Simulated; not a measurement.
**AlHO (singlet): from Hartree-Fock to the top rungs at distance O2–H3 = 1.726 Å, 6-31G**

Aim: climb from Hartree-Fock through coupled cluster and multireference methods for AlHO (singlet) at one geometry and basis, and see what each rung misses.

Program: an electronic-structure code, Gaussian basis. Level of theory: 6-31G, core rule «outside noble gas», up to 6 orbitals frozen. These are calculated values, not measurements.

Plan: UHF; CCSD(T) on RHF; CCSD(T) on UHF; BCCD(T) on RHF; CISD; CCSDT(Q) on RHF; CCSDT(Q) on UHF; CISDTQ; CCSDTQ on RHF; CASSCF and MRCISD+Q, 2 electrons in 2 orbitals; CASSCF and NEVPT2, 2 electrons in 2 orbitals; Full CI.

29 further runs of the same task are left out: 16 for a known fault of the program, 8 that didn't finish, 5 set aside as unsound or not needed.

## Step 1: What is computed

The geometry derives from a PBE0/def2-TZVP stationary point (not a proven minimum). One bond is set to the value named and the two fragments are kept rigid.

3 atoms, charge 0, spin multiplicity 1.

Atoms are counted from 1 here; the program's logs count them from 0.

Bond lengths: Al1–O2 1.674 Å.

As a file:

```mol
AlHO
  3D, bonds by distance, orders not assigned

  3  1  0  0  0  0  0  0  0  0999 V2000
    0.0000    0.0000   -1.6916 Al  0  0
    0.0000    0.0000   -0.0172 O   0  0
    0.0000    0.0000    1.7088 H   0  0
  1  2  8  0
M  END
```

In the tables R marks a restricted determinant and U an unrestricted one; 'pair' is the active space of 2 electrons in 2 orbitals; energies count from the table's Hartree-Fock row.

## Step 2: UHF

The input, in.yaml:

```yaml
crystal:
  periodic: [false, false, false]
  atoms:
    - {symbol: Al, position_ang: [0.000000, 0.000000, -1.691647]}
    - {symbol: O, position_ang: [0.000000, 0.000000, -0.017177]}
    - {symbol: H, position_ang: [0.000000, 0.000000, 1.708823]}
basis:
  gaussian: {orbitals: 6-31G}
magnetization: {spin_polarized: true, initial_magnetization: 0}
hamiltonian: {xc: hf}
output: {orbitals: {seedname: orbitals}}
```

Run with:

```sh
$ dft run in.yaml --threads 1 --pin off --events-out ev --progress --plain --max-ram 2393MiB
```

Output:

```text
Functional definition: HF
  name "HF"
  cite "Fock, Z. Phys. 61, 126 (1930) doi:10.1007/BF01340294"
  parent pbe
  exchange = exact_x
  correlation = 0
246 factors; integrals over basis functions are off by at most 2.2e-4 eV
mean field evaluation 1: about -8625.7825 eV, gradient 3.2e1 eV
mean field evaluation 2: about -8625.7875 eV, gradient 3.3e1 eV
mean field evaluation 4: about -8630.7134 eV, gradient 1.7e0 eV
mean field evaluation 8: about -8630.7718 eV, gradient 5.6e-4 eV
mean field evaluation 16: about -8631.6147 eV, gradient 2.8e-1 eV
mean field evaluation 32: about -8631.6165 eV, gradient 1.9e-3 eV
mean field evaluation 64: about -8631.5737 eV, gradient 1.5e0 eV
mean field evaluation 96: about -8629.9420 eV, gradient 1.7e0 eV
mean field evaluation 128: about -8622.2899 eV, gradient 1.4e1 eV
mean field -8631.61654621 eV, -317.2060573534 hartree, gradient 7.4e-6 eV, S^2 0.706115; 8 other end points of the search recorded, 0 dependent functions left out
reference -8631.61654621 eV, -317.2060573534 hartree; 11, 11 occupied and 13, 13 virtual orbitals, 246 factors
Total energy: -8631.61654621 eV, -317.2060573534 hartree
```

Wall time 0.27 s (1 thread of Arm Neoverse V2, shared host).

From the report: ⟨S²⟩ of the determinant 0.706 (pure singlet: 0.00). The determinant is far from a pure spin state, so its energy mixes those of several spin states (harmless only where they are near-degenerate, as at dissociation).

The unrestricted solution breaks the spin symmetry, so the restricted determinant is unstable here.

## Step 3: CCSD(T) on RHF

Edit in.yaml of step 2 so:

```diff
@@ -8,4 +8,3 @@
   gaussian: {orbitals: 6-31G}
-magnetization: {spin_polarized: true, initial_magnetization: 0}
-hamiltonian: {xc: hf}
-output: {orbitals: {seedname: orbitals}}
+magnetization: {spin_polarized: false}
+correlation: {method: ccsd_t, electrons: outside_noble_gas}
```

Same command.

Output, cut to the lines that bear on the results:

```text
Functional definition: HF
  name "HF"
  cite "Fock, Z. Phys. 61, 126 (1930) doi:10.1007/BF01340294"
  parent pbe
[...]
246 factors; integrals over basis functions are off by at most 2.2e-4 eV
[...]
mean field -8630.77184092 eV, -317.1750150066 hartree, gradient 6.1e-6 eV, S^2 0.000000; 0 other end points of the search recorded, 0 dependent functions left out; unrestricted orbitals would lower it
6 core orbitals not correlated: weight in the atoms' cores, before any rotation towards them, 1.000 or more for the frozen orbitals, at most 0.000 for the correlated occupied ones
reference -8630.77184092 eV, -317.1750150066 hartree; 5, 5 occupied and 13, 13 virtual orbitals, 246 factors
second order -5.26865472 eV of doubles, -0.00000000 eV of singles
cycle   1  -5.08142410 eV  change    1.9e-1 eV  update   1.4e-1
[...]
cycle  14  -5.74195965 eV  change   -3.8e-6 eV  update   8.6e-7
perturbative correction -0.24494281 eV, -0.0090014822 hartree
Total energy: -8636.75874338 eV, -317.3950296138 hartree
```

It took 0.21 s on 1 thread of Arm Neoverse V2, shared host.

From the report: correlation -5.9869 eV; T1 0.042; largest double amplitude 0.16.

## Step 4: CCSD(T) on UHF

Edit in.yaml of step 3 so:

```diff
@@ -8,3 +8,3 @@
   gaussian: {orbitals: 6-31G}
-magnetization: {spin_polarized: false}
+magnetization: {spin_polarized: true, initial_magnetization: 0}
 correlation: {method: ccsd_t, electrons: outside_noble_gas}
```

Launched as before.

Output, cut to the lines that bear on the results:

```text
Functional definition: HF
  name "HF"
  cite "Fock, Z. Phys. 61, 126 (1930) doi:10.1007/BF01340294"
  parent pbe
[...]
246 factors; integrals over basis functions are off by at most 2.2e-4 eV
[...]
mean field -8631.61654621 eV, -317.2060573534 hartree, gradient 1.5e-6 eV, S^2 0.706114; 12 other end points of the search recorded, 0 dependent functions left out
determinant -8631.61654621 eV, -317.2060573534 hartree, with singles and doubles -8636.33803563 eV, -317.3795688894 hartree
determinant -8630.83977965 eV, -317.1775117089 hartree, with singles and doubles -8634.41256329 eV, -317.3088090859 hartree
determinant -8628.35777017 eV, -317.0862995429 hartree, with singles and doubles -8631.30529836 eV, -317.1946192059 hartree
determinant -8630.77184092 eV, -317.1750150066 hartree, with singles and doubles -8636.51301863 eV, -317.3859993959 hartree
6 core orbitals not correlated: weight in the atoms' cores, before any rotation towards them, 1.000 or more for the frozen orbitals, at most 0.000 for the correlated occupied ones
reference -8631.61654621 eV, -317.2060573534 hartree; 5, 5 occupied and 13, 13 virtual orbitals, 246 factors
second order -3.79638916 eV of doubles, -0.00000000 eV of singles
cycle   1  -4.73293575 eV  change   -1.1e-2 eV  update   1.5e-2
[...]
cycle  14  -4.87420029 eV  change    2.3e-6 eV  update   1.3e-6
perturbative correction -0.20472889 eV, -0.0075236478 hartree
WARN: the results are in doubt because among natural orbitals full CI differs from the method by -0.094 eV
Total energy: -8636.69547538 eV, -317.3927045578 hartree
In doubt: among natural orbitals full CI differs from the method by -0.094 eV
```

Run time: 1.1 s. Hardware: 1 thread of Arm Neoverse V2, shared host.

From the report: ⟨S²⟩ of the determinant 0.706 (pure singlet: 0.00); correlation -5.0789 eV; T1 0.094; largest double amplitude 0.15. The determinant is far from a pure spin state, so its energy mixes those of several spin states (harmless only where they are near-degenerate, as at dissociation). Mind the lines of doubt at the end of the log.

## Step 5: BCCD(T) on RHF

Edit in.yaml of step 4 so:

```diff
@@ -8,3 +8,3 @@
   gaussian: {orbitals: 6-31G}
-magnetization: {spin_polarized: true, initial_magnetization: 0}
-correlation: {method: ccsd_t, electrons: outside_noble_gas}
+magnetization: {spin_polarized: false}
+correlation: {method: bccd_t, electrons: outside_noble_gas}
```

The command is unchanged.

Output, cut to the lines that bear on the results:

```text
Functional definition: HF
  name "HF"
  cite "Fock, Z. Phys. 61, 126 (1930) doi:10.1007/BF01340294"
  parent pbe
[...]
246 factors; integrals over basis functions are off by at most 2.2e-4 eV
[...]
mean field -8630.77184092 eV, -317.1750150066 hartree, gradient 6.1e-6 eV, S^2 0.000000; 0 other end points of the search recorded, 0 dependent functions left out; unrestricted orbitals would lower it
6 core orbitals not correlated: weight in the atoms' cores, before any rotation towards them, 1.000 or more for the frozen orbitals, at most 0.000 for the correlated occupied ones
reference -8630.77184092 eV, -317.1750150066 hartree; 5, 5 occupied and 13, 13 virtual orbitals, 246 factors
second order -5.26865472 eV of doubles, -0.00000000 eV of singles
cycle   1  -5.07235250 eV  change    2.0e-1 eV  update   1.4e-1
[...]
cycle  14  -5.68740844 eV  change    1.4e-6 eV  update   2.2e-6
perturbative correction -0.31420081 eV, -0.0115466668 hartree
Total energy: -8636.77345017 eV, -317.3955700786 hartree
```

Wall time 0.27 s (1 thread of Arm Neoverse V2, shared host).

From the report: correlation -6.0016 eV; largest double amplitude 0.15.

## Step 6: CISD

Edit in.yaml of step 5 so:

```diff
@@ -8,3 +8,2 @@
   gaussian: {orbitals: 6-31G}
-magnetization: {spin_polarized: false}
-correlation: {method: bccd_t, electrons: outside_noble_gas}
+correlation: {active_space: {ras: {orbitals: [5, 0, 13], electrons: 10, max_holes: 2, max_particles: 2}, fixed_orbitals: true}}
```

Launched as before.

Output:

```text
Functional definition: HF
  name "HF"
  cite "Fock, Z. Phys. 61, 126 (1930) doi:10.1007/BF01340294"
  parent pbe
  exchange = exact_x
  correlation = 0
246 factors; integrals over basis functions are off by at most 2.2e-4 eV
mean field evaluation 1: about -8625.7825 eV, gradient 4.6e1 eV
mean field evaluation 2: about -8625.7875 eV, gradient 4.6e1 eV
mean field evaluation 4: about -8630.7134 eV, gradient 2.4e0 eV
mean field evaluation 8: about -8630.7718 eV, gradient 8.1e-4 eV
mean field -8630.77184092 eV, -317.1750150066 hartree, gradient 6.1e-6 eV, S^2 0.000000; 0 other end points of the search recorded, 0 dependent functions left out
reference -8630.77184092 eV, -317.1750150066 hartree; 11, 11 occupied and 13, 13 virtual orbitals, 246 factors
state -8635.94652038 eV, -317.3651809690 hartree
Total energy: -8635.94652038 eV, -317.3651809690 hartree
```

Wall time 0.39 s (1 thread of Arm Neoverse V2, shared host).

From the report: 1,764 determinants.

## Step 7: CCSDT(Q) on RHF

Edit in.yaml of step 6 so:

```diff
@@ -8,2 +8,3 @@
   gaussian: {orbitals: 6-31G}
-correlation: {active_space: {ras: {orbitals: [5, 0, 13], electrons: 10, max_holes: 2, max_particles: 2}, fixed_orbitals: true}}
+magnetization: {spin_polarized: false}
+correlation: {method: ccsdt_q, electrons: outside_noble_gas}
```

Same command.

Output, cut to the lines that bear on the results:

```text
Functional definition: HF
  name "HF"
  cite "Fock, Z. Phys. 61, 126 (1930) doi:10.1007/BF01340294"
  parent pbe
[...]
440 factors; integrals over basis functions are off by at most 1.2e-7 eV
[...]
mean field -8630.77207176 eV, -317.1750234899 hartree, gradient 7.3e-6 eV, S^2 0.000000; 0 other end points of the search recorded, 0 dependent functions left out; unrestricted orbitals would lower it
6 core orbitals not correlated: weight in the atoms' cores, before any rotation towards them, 1.000 or more for the frozen orbitals, at most 0.000 for the correlated occupied ones
reference -8630.77207176 eV, -317.1750234899 hartree; 5, 5 occupied and 13, 13 virtual orbitals, 440 factors
second order -5.26873208 eV of doubles, -0.00000000 eV of singles
cycle   1  -5.08147988 eV  change    1.9e-1 eV  update   1.5e-1
[...]
cycle  20  -6.01868024 eV  change    3.4e-8 eV  update   2.9e-7
perturbative correction -0.05509863 eV, -0.0020248374 hartree
Total energy: -8636.84585063 eV, -317.3982307464 hartree
```

Run time: 0.69 s. Hardware: 1 thread of Arm Neoverse V2, shared host.

From the report: correlation -6.0738 eV; T1 0.051; largest double amplitude 0.17.

## Step 8: CCSDT(Q) on UHF

Edit in.yaml of step 7 so:

```diff
@@ -8,3 +8,3 @@
   gaussian: {orbitals: 6-31G}
-magnetization: {spin_polarized: false}
+magnetization: {spin_polarized: true, initial_magnetization: 0}
 correlation: {method: ccsdt_q, electrons: outside_noble_gas}
```

Launched as before.

Output, cut to the lines that bear on the results:

```text
Functional definition: HF
  name "HF"
  cite "Fock, Z. Phys. 61, 126 (1930) doi:10.1007/BF01340294"
  parent pbe
[...]
440 factors; integrals over basis functions are off by at most 1.2e-7 eV
[...]
mean field -8631.61680030 eV, -317.2060666911 hartree, gradient 1.6e-6 eV, S^2 0.706120; 12 other end points of the search recorded, 0 dependent functions left out
determinant -8631.61680030 eV, -317.2060666911 hartree, with singles and doubles -8636.33831255 eV, -317.3795790658 hartree
determinant -8630.84003277 eV, -317.1775210107 hartree, with singles and doubles -8634.41285629 eV, -317.3088198533 hartree
determinant -8628.35807486 eV, -317.0863107401 hartree, with singles and doubles -8631.30562656 eV, -317.1946312669 hartree
determinant -8630.77207176 eV, -317.1750234899 hartree, with singles and doubles -8636.51329654 eV, -317.3860096090 hartree
6 core orbitals not correlated: weight in the atoms' cores, before any rotation towards them, 1.000 or more for the frozen orbitals, at most 0.000 for the correlated occupied ones
reference -8631.61680030 eV, -317.2060666911 hartree; 5, 5 occupied and 13, 13 virtual orbitals, 440 factors
second order -3.79643738 eV of doubles, -0.00000000 eV of singles
cycle   1  -3.88337574 eV  change   -8.7e-2 eV  update   1.3e-1
[...]
cycle  32  -5.17037052 eV  change    6.8e-8 eV  update   4.3e-7
perturbative correction -0.06031612 eV, -0.0022165764 hartree
Total energy: -8636.84748694 eV, -317.3982908794 hartree
```

Wall time 4.2 s (1 thread of Arm Neoverse V2, shared host).

From the report: ⟨S²⟩ of the determinant 0.706 (pure singlet: 0.00); correlation -5.2307 eV; T1 0.112; largest double amplitude 0.18. The determinant is far from a pure spin state, so its energy mixes those of several spin states (harmless only where they are near-degenerate, as at dissociation).

[end of part 1 of 2]
